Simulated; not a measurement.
# SiN+ (triplet): correlated methods under varied settings

What do other methods and options give for SiN+ (triplet) at this geometry, and how long do they take?

Computed with an electronic-structure code, Gaussian basis. Level: the settings change from run to run.

12 further runs of the same task are left out: 7 that didn't finish, 5 set aside as unsound or not needed. Runs told in other sessions of the task aren't counted.

**1. The system**

The geometry is a PBE0/def2-TZVP stationary point (not a proven minimum).

2 atoms, charge 1, spin multiplicity 3.

Atoms are counted from 1 here; the program's logs count them from 0.

Bond lengths: Si1–N2 1.785 Å.

As a file:

```xyz
2
charge 1, multiplicity 3
Si    0.00000    0.00000    0.00000
N     0.00000    0.00000    1.78540
```

**2. CASSCF(2,8)/6-31G**

in.yaml reads:

```yaml
crystal:
  periodic: [false, false, false]
  atoms:
    - {symbol: Si, position_ang: [0.000000, 0.000000, 0.000000]}
    - {symbol: N, position_ang: [0.000000, 0.000000, 1.785400]}
basis:
  gaussian: {orbitals: 6-31G}
total_charge: 1
magnetization: {spin_polarized: false, initial_magnetization: 2}
correlation: {active_space: {window: {electrons: 2, orbitals: 8}, states: [{multiplicity: 3, weights: [1, 1, 1]}], root: 0}}
scf: {lower_state_search: off}
```

On the command line:

```
dft run in.yaml --threads 1 --pin off --events-out ev --progress --plain --max-ram 2393MiB
```

Output:

```text
Functional definition: HF
  name "HF"
  cite "Fock, Z. Phys. 61, 126 (1930) doi:10.1007/BF01340294"
  parent pbe
  exchange = exact_x
  correlation = 0
these checks for a lower state are left out or cut short: stability, starts, cluster_reference, orbital_swaps, neighbouring_geometries, increment
458 factors; integrals over basis functions are off by at most 7.5e-8 eV
mean field evaluation 1: about -9320.7871 eV, gradient 4.5e1 eV
mean field evaluation 2: about -9320.8548 eV, gradient 4.4e1 eV
mean field evaluation 4: about -9329.1712 eV, gradient 4.5e0 eV
mean field evaluation 8: about -9330.2688 eV, gradient 1.0e0 eV
mean field evaluation 16: about -9330.3134 eV, gradient 5.6e-6 eV
mean field -9330.31338218 eV, -342.8826924814 hartree, gradient 4.7e-6 eV, S^2 2.000000; 0 other end points of the search recorded, 0 dependent functions left out
reference -9330.31338218 eV, -342.8826924814 hartree; 11, 9 occupied and 11, 13 virtual orbitals, 458 factors
state -9330.48722620 eV, -342.8890811314 hartree
state -9325.75914404 eV, -342.7153273167 hartree
state -9325.75914404 eV, -342.7153273167 hartree
Total energy: -9330.48722620 eV, -342.8890811314 hartree
Checks for a lower state left out: stability, starts, cluster_reference, orbital_swaps, neighbouring_geometries, increment
```

Wall time 1.1 s (1 thread of Arm Neoverse V2, shared host).

From the report: 64 determinants; active occupations (of the averaged states) 0.66, 0.66, 0.34, 0.34, 0.00, 0.00, 0.00, 0.00.

**3. CCSD(T)/cc-pVDZ**

in.yaml reads:

```yaml
crystal:
  periodic: [false, false, false]
  atoms:
    - {symbol: Si, position_ang: [0.000000, 0.000000, 0.000000]}
    - {symbol: N, position_ang: [0.000000, 0.000000, 1.785400]}
basis:
  gaussian: {orbitals: cc-pVDZ}
total_charge: 1
magnetization: {spin_polarized: false, initial_magnetization: 2}
hamiltonian: {xc: {name: B3LYP}}
correlation: {method: ccsd_t, electrons: all}
accuracy: high
```

Same command.

Output:

```text
Functional definition: B3LYP
  name "B3LYP"
  cite "Stephens, Devlin, Chabalowski & Frisch, J. Phys. Chem. 98, 11623 (1994) doi:10.1021/j100096a001"
  cite "Becke, Phys. Rev. A 38, 3098 (1988) doi:10.1103/PhysRevA.38.3098"
  cite "Lee, Yang & Parr, Phys. Rev. B 37, 785 (1988) doi:10.1103/PhysRevB.37.785"
  cite "Vosko, Wilk & Nusair, Can. J. Phys. 58, 1200 (1980) doi:10.1139/p80-159"
  parameter a0 = 0.2
  parameter ax = 0.72
  parameter ac = 0.81
  exchange = (1 - a0 - ax)*slater_x + ax*b88_x + a0*exact_x
  correlation = (1 - ac)*vwn_rpa_c + ac*lyp_c
612 factors; integrals over basis functions are off by at most 2.6e-9 eV
mean field evaluation 1: about -9331.7204 eV, gradient 7.7e1 eV
mean field evaluation 2: about -9331.7791 eV, gradient 7.7e1 eV
mean field evaluation 4: about -9343.9123 eV, gradient 4.4e1 eV
mean field evaluation 8: about -9354.1525 eV, gradient 6.1e-1 eV
mean field evaluation 16: about -9354.1731 eV, gradient 6.8e-4 eV
mean field evaluation 32: about -9354.2020 eV, gradient 6.0e-1 eV
mean field evaluation 64: about -9354.2711 eV, gradient 4.3e0 eV
mean field evaluation 96: about -9312.4060 eV, gradient 3.8e1 eV
mean field -9354.47928160 eV, -343.7707729049 hartree, gradient 2.1e-9 eV, S^2 2.000000; 6 other end points of the search recorded, 0 dependent functions left out
mean field evaluation 128: about -9332.8205 eV, gradient 3.3e0 eV
mean field evaluation 160: about -9332.9741 eV, gradient 9.8e-2 eV
mean field evaluation 192: about -9327.2515 eV, gradient 7.0e0 eV
reference -9332.50494873 eV, -342.9632310669 hartree; 11, 9 occupied and 21, 23 virtual orbitals, 612 factors
second order -4.61292596 eV of doubles, -0.32490181 eV of singles
cycle   1  -5.31132934 eV  change   -3.8e-1 eV  update   7.6e-2
cycle   2  -5.50952048 eV  change   -2.0e-1 eV  update   2.8e-2
cycle   3  -5.58599230 eV  change   -7.6e-2 eV  update   1.3e-2
cycle   4  -5.58532340 eV  change    6.7e-4 eV  update   3.4e-3
cycle   5  -5.58611197 eV  change   -7.9e-4 eV  update   1.3e-3
cycle   6  -5.58639683 eV  change   -2.8e-4 eV  update   6.2e-4
cycle   7  -5.58648606 eV  change   -8.9e-5 eV  update   2.7e-4
cycle   8  -5.58661273 eV  change   -1.3e-4 eV  update   1.1e-4
cycle   9  -5.58659970 eV  change    1.3e-5 eV  update   4.6e-5
cycle  10  -5.58659260 eV  change    7.1e-6 eV  update   1.6e-5
cycle  11  -5.58659312 eV  change   -5.2e-7 eV  update   5.8e-6
cycle  12  -5.58659163 eV  change    1.5e-6 eV  update   2.0e-6
cycle  13  -5.58659217 eV  change   -5.5e-7 eV  update   7.6e-7
cycle  14  -5.58659153 eV  change    6.5e-7 eV  update   2.9e-7
cycle  15  -5.58659137 eV  change    1.6e-7 eV  update   1.2e-7
cycle  16  -5.58659137 eV  change   -8.2e-9 eV  update   4.8e-8
cycle  17  -5.58659131 eV  change    6.0e-8 eV  update   2.9e-8
cycle  18  -5.58659069 eV  change    6.2e-7 eV  update   9.5e-8
cycle  19  -5.58659058 eV  change    1.1e-7 eV  update   3.8e-8
cycle  20  -5.58659054 eV  change    3.5e-8 eV  update   1.4e-8
cycle  21  -5.58659054 eV  change    1.1e-9 eV  update   7.3e-9
cycle  22  -5.58659054 eV  change  -8.8e-10 eV  update   3.7e-9
cycle  23  -5.58659054 eV  change   6.6e-10 eV  update   1.5e-9
perturbative correction -0.16845458 eV, -0.0061905915 hartree
Total energy: -9338.25999385 eV, -343.1747250741 hartree
```

It took 8 s on 1 thread of Arm Neoverse V2, shared host.

From the report: correlation -5.7550 eV; T1 0.014; largest double amplitude 0.06. The orbitals are Kohn-Sham ones, so correlation energy and T1 don't compare with those on Hartree-Fock orbitals.

**4. MP2 on ROHF/cc-pVDZ**

Changes to in.yaml since step 3:

```diff
@@ -9,4 +9,4 @@
 magnetization: {spin_polarized: false, initial_magnetization: 2}
-hamiltonian: {xc: {name: B3LYP}}
-correlation: {method: ccsd_t, electrons: all}
+correlation: {method: mp2, electrons: outside_noble_gas}
 accuracy: high
+output: {forces: true}
```

Launched as before.

Output:

```text
Functional definition: HF
  name "HF"
  cite "Fock, Z. Phys. 61, 126 (1930) doi:10.1007/BF01340294"
  parent pbe
  exchange = exact_x
  correlation = 0
612 factors; integrals over basis functions are off by at most 2.6e-9 eV
mean field evaluation 1: about -9322.9240 eV, gradient 4.4e1 eV
mean field evaluation 2: about -9322.9303 eV, gradient 4.4e1 eV
mean field evaluation 4: about -9330.8114 eV, gradient 4.7e0 eV
mean field evaluation 8: about -9331.9359 eV, gradient 8.2e-1 eV
mean field evaluation 16: about -9331.9599 eV, gradient 8.0e-3 eV
mean field evaluation 32: about -9332.0391 eV, gradient 8.2e-1 eV
mean field evaluation 64: about -9322.8290 eV, gradient 3.6e-3 eV
mean field evaluation 96: about -9332.8326 eV, gradient 4.7e-1 eV
mean field evaluation 128: about -9330.5673 eV, gradient 8.2e0 eV
mean field evaluation 160: about -9327.3516 eV, gradient 1.2e0 eV
mean field evaluation 192: about -9331.6842 eV, gradient 2.5e0 eV
mean field -9332.83650439 eV, -342.9754155127 hartree, gradient 7.0e-9 eV, S^2 2.000000; 14 other end points of the search recorded, 0 dependent functions left out
mean field evaluation 224: about -9332.4082 eV, gradient 5.6e-1 eV
mean field evaluation 256: about -9332.4562 eV, gradient 3.8e0 eV
mean field evaluation 288: about -9329.6196 eV, gradient 1.6e0 eV
mean field evaluation 320: about -9332.4591 eV, gradient 8.6e-2 eV
6 core orbitals not correlated: weight in the atoms' cores, before any rotation towards them, 1.000 or more for the frozen orbitals, at most 0.000 for the correlated occupied ones
reference -9332.83650439 eV, -342.9754155127 hartree; 5, 3 occupied and 21, 23 virtual orbitals, 612 factors
second order -4.08155121 eV of doubles, -0.08459993 eV of singles
the calculation of the forces begins
Total energy: -9337.00265553 eV, -343.1285187432 hartree
Atom 0 at     0.000000     0.000000     0.000000 Å, force     0.000000    -0.000000    -0.651050 eV/Å
Atom 1 at     0.000000     0.000000     1.785400 Å, force    -0.000000     0.000000     0.651050 eV/Å
Dipole moment:    -0.000000    -0.000000    -0.560309 e Å
```

Wall time 1.7 s (1 thread of Arm Neoverse V2, shared host).

**5. CCSDT(Q) on UHF/def2-mTZVP**

in.yaml reads:

```yaml
crystal:
  periodic: [false, false, false]
  atoms:
    - {symbol: Si, position_ang: [0.000000, 0.000000, 0.000000]}
    - {symbol: N, position_ang: [0.000000, 0.000000, 1.785400]}
basis:
  gaussian: {orbitals: def2-mTZVP}
total_charge: 1
magnetization: {spin_polarized: true, initial_magnetization: 2}
correlation: {method: ccsdt_q, electrons: valence}
accuracy: high
scf: {omitted_lower_state_checks: [cluster_reference]}
```

The command is unchanged.

Output:

```text
Functional definition: HF
  name "HF"
  cite "Fock, Z. Phys. 61, 126 (1930) doi:10.1007/BF01340294"
  parent pbe
  exchange = exact_x
  correlation = 0
these checks for a lower state are left out or cut short: cluster_reference
633 factors; integrals over basis functions are off by at most 4.0e-9 eV
mean field evaluation 1: about -9322.4427 eV, gradient 3.9e1 eV
mean field evaluation 2: about -9322.4461 eV, gradient 3.9e1 eV
mean field evaluation 4: about -9331.6178 eV, gradient 4.9e0 eV
mean field evaluation 8: about -9332.6693 eV, gradient 1.0e0 eV
mean field evaluation 16: about -9332.8321 eV, gradient 4.4e-3 eV
mean field evaluation 32: about -9333.3873 eV, gradient 3.7e-2 eV
mean field evaluation 64: about -9328.8063 eV, gradient 1.1e1 eV
mean field evaluation 96: about -9332.1618 eV, gradient 1.8e0 eV
mean field evaluation 128: about -9333.1436 eV, gradient 1.9e0 eV
mean field evaluation 160: about -9331.2111 eV, gradient 8.9e0 eV
mean field evaluation 192: about -9330.8246 eV, gradient 6.3e0 eV
mean field evaluation 224: about -9332.8321 eV, gradient 3.7e-6 eV
mean field -9333.38732278 eV, -342.9956577149 hartree, gradient 4.0e-8 eV, S^2 2.015239; 15 other end points of the search recorded, 0 dependent functions left out
6 core orbitals not correlated: weight in the atoms' cores, before any rotation towards them, 1.000 or more for the frozen orbitals, at most 0.000 for the correlated occupied ones
reference -9333.38732278 eV, -342.9956577149 hartree; 5, 3 occupied and 30, 32 virtual orbitals, 633 factors
second order -4.22744250 eV of doubles, -0.00000000 eV of singles
cycle   1  -4.78744978 eV  change   -5.6e-1 eV  update   8.3e-2
cycle   2  -5.13026356 eV  change   -3.4e-1 eV  update   3.9e-2
cycle   3  -5.29142508 eV  change   -1.6e-1 eV  update   2.6e-2
cycle   4  -5.28044381 eV  change    1.1e-2 eV  update   8.6e-3
cycle   5  -5.28471982 eV  change   -4.3e-3 eV  update   4.8e-3
cycle   6  -5.29043923 eV  change   -5.7e-3 eV  update   2.4e-3
cycle   7  -5.28978834 eV  change    6.5e-4 eV  update   1.2e-3
cycle   8  -5.28974098 eV  change    4.7e-5 eV  update   6.7e-4
cycle   9  -5.29045342 eV  change   -7.1e-4 eV  update   4.1e-4
cycle  10  -5.29020002 eV  change    2.5e-4 eV  update   2.2e-4
cycle  11  -5.29033052 eV  change   -1.3e-4 eV  update   1.1e-4
cycle  12  -5.29034020 eV  change   -9.7e-6 eV  update   5.3e-5
cycle  13  -5.29032902 eV  change    1.1e-5 eV  update   2.3e-5
cycle  14  -5.29034820 eV  change   -1.9e-5 eV  update   1.2e-5
cycle  15  -5.29035574 eV  change   -7.5e-6 eV  update   5.6e-6
cycle  16  -5.29035693 eV  change   -1.2e-6 eV  update   3.4e-6
cycle  17  -5.29035643 eV  change    5.0e-7 eV  update   2.1e-6
cycle  18  -5.29035447 eV  change    2.0e-6 eV  update   1.1e-6
cycle  19  -5.29035375 eV  change    7.2e-7 eV  update   6.0e-7
cycle  20  -5.29035382 eV  change   -7.5e-8 eV  update   3.5e-7
cycle  21  -5.29035401 eV  change   -1.8e-7 eV  update   2.0e-7
cycle  22  -5.29035411 eV  change   -1.0e-7 eV  update   1.4e-7
cycle  23  -5.29035418 eV  change   -7.5e-8 eV  update   8.4e-8
cycle  24  -5.29035418 eV  change    5.7e-9 eV  update   5.5e-8
cycle  25  -5.29035422 eV  change   -4.3e-8 eV  update   3.7e-8
cycle  26  -5.29035422 eV  change    4.2e-9 eV  update   2.7e-8
cycle  27  -5.29035423 eV  change   -1.2e-8 eV  update   1.6e-8
cycle  28  -5.29035423 eV  change  -6.3e-10 eV  update   9.5e-9
cycle  29  -5.29035423 eV  change   -2.0e-9 eV  update   4.7e-9
cycle  30  -5.29035423 eV  change   5.7e-10 eV  update   2.7e-9
cycle  31  -5.29035423 eV  change   1.7e-10 eV  update   1.2e-9
cycle  32  -5.29035423 eV  change  -1.8e-10 eV  update  5.8e-10
perturbative correction -0.01052475 eV, -0.0003867776 hartree
Total energy: -9338.68820176 eV, -343.1904614246 hartree
Checks for a lower state left out: cluster_reference
```

Run time: 11 s. Hardware: 1 thread of Arm Neoverse V2, shared host.

From the report: ⟨S²⟩ of the determinant 2.015 (pure triplet: 2.00); correlation -5.3009 eV; T1 0.025; largest double amplitude 0.07.

**6. HF (ROHF)/cc-pVDZ**

in.yaml reads:

```yaml
crystal:
  periodic: [false, false, false]
  atoms:
    - {symbol: Si, position_ang: [0.000000, 0.000000, 0.000000]}
    - {symbol: N, position_ang: [0.000000, 0.000000, 1.785400]}
basis:
  gaussian: {orbitals: cc-pVDZ}
total_charge: 1
magnetization: {spin_polarized: false, initial_magnetization: 2}
hamiltonian: {xc: hf}
accuracy: high
scf: {lower_state_search: light}
output: {orbitals: {seedname: orbitals}}
```

Launched as before.

Output:

```text
Functional definition: HF
  name "HF"
  cite "Fock, Z. Phys. 61, 126 (1930) doi:10.1007/BF01340294"
  parent pbe
  exchange = exact_x
  correlation = 0
612 factors; integrals over basis functions are off by at most 2.6e-9 eV
mean field evaluation 1: about -9322.9240 eV, gradient 4.4e1 eV
mean field evaluation 2: about -9322.9303 eV, gradient 4.4e1 eV
mean field evaluation 4: about -9330.8114 eV, gradient 4.7e0 eV
mean field evaluation 8: about -9331.9359 eV, gradient 8.2e-1 eV
mean field evaluation 16: about -9331.9599 eV, gradient 8.0e-3 eV
mean field evaluation 32: about -9332.0391 eV, gradient 8.2e-1 eV
mean field evaluation 64: about -9332.0246 eV, gradient 5.8e-1 eV
mean field evaluation 96: about -9326.0405 eV, gradient 5.6e0 eV
mean field evaluation 128: about -9331.9599 eV, gradient 6.2e-4 eV
mean field -9332.83650439 eV, -342.9754155127 hartree, gradient 7.0e-9 eV, S^2 2.000000; 2 other end points of the search recorded, 0 dependent functions left out
reference -9332.83650439 eV, -342.9754155127 hartree; 11, 9 occupied and 21, 23 virtual orbitals, 612 factors
Total energy: -9332.83650439 eV, -342.9754155127 hartree
```

It took 0.51 s on 1 thread of Arm Neoverse V2, shared host.

**7. CCSD(T)/6-31++G****

in.yaml reads:

```yaml
crystal:
  periodic: [false, false, false]
  atoms:
    - {symbol: Si, position_ang: [0.000000, 0.000000, 0.000000]}
    - {symbol: N, position_ang: [0.000000, 0.000000, 1.785400]}
basis:
  gaussian: {orbitals: "6-31++G**"}
total_charge: 1
magnetization: {spin_polarized: true, initial_magnetization: 2}
hamiltonian: {xc: {name: B3LYP}}
correlation: {method: ccsd_t, electrons: all, diis_vectors: 12}
accuracy: high
```

Same command.

Output:

```text
Functional definition: B3LYP
  name "B3LYP"
  cite "Stephens, Devlin, Chabalowski & Frisch, J. Phys. Chem. 98, 11623 (1994) doi:10.1021/j100096a001"
  cite "Becke, Phys. Rev. A 38, 3098 (1988) doi:10.1103/PhysRevA.38.3098"
  cite "Lee, Yang & Parr, Phys. Rev. B 37, 785 (1988) doi:10.1103/PhysRevB.37.785"
  cite "Vosko, Wilk & Nusair, Can. J. Phys. 58, 1200 (1980) doi:10.1139/p80-159"
  parameter a0 = 0.2
  parameter ax = 0.72
  parameter ac = 0.81
  exchange = (1 - a0 - ax)*slater_x + ax*b88_x + a0*exact_x
  correlation = (1 - ac)*vwn_rpa_c + ac*lyp_c
693 factors; integrals over basis functions are off by at most 3.6e-9 eV
mean field evaluation 1: about -9328.8864 eV, gradient 6.4e1 eV
mean field evaluation 2: about -9328.9453 eV, gradient 6.4e1 eV
mean field evaluation 4: about -9348.6081 eV, gradient 2.3e1 eV
mean field evaluation 8: about -9353.7240 eV, gradient 4.9e-1 eV
mean field evaluation 16: about -9353.7516 eV, gradient 4.0e-3 eV
mean field evaluation 32: about -9353.7819 eV, gradient 6.0e-1 eV
mean field evaluation 64: about -9353.9834 eV, gradient 4.2e-1 eV
mean field evaluation 96: about -9312.4741 eV, gradient 2.9e1 eV
mean field -9354.05915000 eV, -343.7553333534 hartree, gradient 6.9e-9 eV, S^2 2.005002; 6 other end points of the search recorded, 0 dependent functions left out
reference -9332.06610097 eV, -342.9471037089 hartree; 11, 9 occupied and 31, 33 virtual orbitals, 693 factors
second order -4.88456896 eV of doubles, -0.30387129 eV of singles
cycle   1  -5.50414209 eV  change   -3.2e-1 eV  update   7.6e-2
cycle   2  -5.69733051 eV  change   -1.9e-1 eV  update   2.9e-2
cycle   3  -5.77818301 eV  change   -8.1e-2 eV  update   1.3e-2
cycle   4  -5.77719338 eV  change    9.9e-4 eV  update   3.3e-3
cycle   5  -5.77791029 eV  change   -7.2e-4 eV  update   1.4e-3
cycle   6  -5.77842241 eV  change   -5.1e-4 eV  update   7.0e-4
cycle   7  -5.77853387 eV  change   -1.1e-4 eV  update   3.1e-4
cycle   8  -5.77865236 eV  change   -1.2e-4 eV  update   1.1e-4
cycle   9  -5.77864117 eV  change    1.1e-5 eV  update   4.5e-5
cycle  10  -5.77862266 eV  change    1.9e-5 eV  update   1.6e-5
cycle  11  -5.77862277 eV  change   -1.1e-7 eV  update   6.4e-6
cycle  12  -5.77862358 eV  change   -8.1e-7 eV  update   2.0e-6
cycle  13  -5.77862293 eV  change    6.5e-7 eV  update   6.5e-7
cycle  14  -5.77862301 eV  change   -8.0e-8 eV  update   2.5e-7
cycle  15  -5.77862298 eV  change    3.0e-8 eV  update   9.8e-8
cycle  16  -5.77862300 eV  change   -2.0e-8 eV  update   4.6e-8
cycle  17  -5.77862297 eV  change    2.4e-8 eV  update   2.8e-8
cycle  18  -5.77862264 eV  change    3.3e-7 eV  update   9.1e-8
cycle  19  -5.77862258 eV  change    6.6e-8 eV  update   4.0e-8
cycle  20  -5.77862255 eV  change    2.3e-8 eV  update   1.5e-8
cycle  21  -5.77862256 eV  change   -4.2e-9 eV  update   6.6e-9
cycle  22  -5.77862256 eV  change   -2.0e-9 eV  update   3.0e-9
cycle  23  -5.77862256 eV  change   2.1e-10 eV  update   1.2e-9
perturbative correction -0.17612900 eV, -0.0064726214 hartree
Total energy: -9338.02085253 eV, -343.1659367925 hartree
```

Run time: 11 s. Hardware: 1 thread of Arm Neoverse V2, shared host.

From the report: ⟨S²⟩ of the determinant 2.005 (pure triplet: 2.00); correlation -5.9548 eV; T1 0.011; largest double amplitude 0.06. The orbitals are Kohn-Sham ones, so correlation energy and T1 don't compare with those on Hartree-Fock orbitals.

[end of part 1 of 2]
